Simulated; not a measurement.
**Question.** MgS (rock salt, Fm-3m) is relaxed with plane-wave PAW PBE. What lattice parameters of the conventional cell result?

**Answer.** a = 5.230 Å.

These are the values of the symmetrised cell.

**Question.** Is it a metal or does it have a gap at this level?

**Answer.** A gap of 2.76 eV, direct.

Measured, for comparison: a (Å) 5.188 [static lattice; 0 K; as given in Tamar Goldzak, Xiao Wang, Hong-Zhou Ye et al., The Journal of Chemical Physics (2022), arXiv:2208.04865] against 5.230. The calculation is for a static lattice.

The PBE relaxation kept the symmetry of its start.

Potentials: the later of the program's two PAW sets.
